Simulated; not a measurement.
## Computed properties of Cd

Cd:
```xyz
2
Lattice="2.9950 0.0000 0.0000 -1.4975 2.5937 0.0000 0.0000 0.0000 5.4675" Properties=species:S:1:pos:R:3 pbc="T T T"
Cd     0.0000     1.7292     4.1006
Cd     1.4975     0.8646     1.3669
```

Space group P6_3/mmc (No. 194), hcp (Mg type); conventional cell a = b = 2.9950 Å, c = 5.4675 Å, α = β = 90.00°, γ = 120.00°.

Method: DFT-PBE+D3(BJ) with PAW potentials. The cell and atoms are relaxed at this level. Other levels are named where they apply.

**Cell and energy**

```
Quantity              Value
---------------  ----------
Volume per atom    21.24 Å³
Density          8.79 g/cm³
```

**Electronic structure**

```
Property                                                                    Result
------------------------------------  --------------------------------------------
Electronic character                                             metallic (no gap)
Density of states at the Fermi level  0.24 states/eV per atom (mean over ±0.08 eV)
```

**Mechanics**

```
Quantity                                                                                          Result
--------------------------------------------  ----------------------------------------------------------
Bulk modulus (Birch–Murnaghan fit)                                                              54.8 GPa
Pressure derivative B′                                                                               6.0
Elastic constants (relaxed ions, GPa)         C11 = 92.8, C12 = 48.8, C13 = 42.9, C33 = 56.0, C44 = 12.1
Mechanical stability                                              stable (all eigenvalues of C positive)
Hill bulk and shear moduli                                                             54.3 and 15.6 GPa
Young's modulus                                                                                 42.8 GPa
Poisson's ratio                                                                                     0.37
Debye temperature from the elastic constants                                                       162 K
```

Measured values beside these (the calculation is for a static lattice, so differences also hold thermal and zero-point effects unless the basis says static lattice):

| quantity | measured | PBE+D3(BJ) | basis and source |
|---|---|---|---|
| V (Å³/atom) | 21.01 | 21.24 | static lattice; 0 K; as given in K. Lejaeghere, V. Van Speybroeck, G. Van Oost et al., Critical reviews in solid state and materials sciences (2013), arXiv:1204.2733 |
| B₀ (GPa) | 53.8 | 54.8 | static lattice; 0 K; zero-point energy and finite temperature contributions removed; as given in Vázquez-Parga, Fernández-Martínez, Viñes, J. Chem. Theory Comput. (2023), doi:10.1021/acs.jctc.3c00612 |
| C11 (GPa) | 114 | 92.8 | temperature not stated; as given in Daniel N. Blaschke, Materials (2019), arXiv:1902.02451 |
| C12 (GPa) | 39.5 | 48.8 | temperature not stated; as given in Daniel N. Blaschke, Materials (2019), arXiv:1902.02451 |
| C13 (GPa) | 39.9 | 42.9 | temperature not stated; as given in Daniel N. Blaschke, Materials (2019), arXiv:1902.02451 |
| C33 (GPa) | 50.9 | 56.0 | temperature not stated; as given in Daniel N. Blaschke, Materials (2019), arXiv:1902.02451 |
| C44 (GPa) | 19.9 | 12.1 | temperature not stated; as given in Daniel N. Blaschke, Materials (2019), arXiv:1902.02451 |

The cell was relaxed with PBE+D3(BJ) under the symmetry of its start. The pairwise dispersion correction was not fitted to metals. As this level gives no gap, shear constants depend on the k-mesh and smearing (Fermi–Dirac, 0.1 eV here). Axis ratios of metals converge slowly with the k-mesh, so a and c are less sure than the volume. Spin–orbit coupling is left out wherever it is not named.

Potentials: the later of the program's two PAW sets.
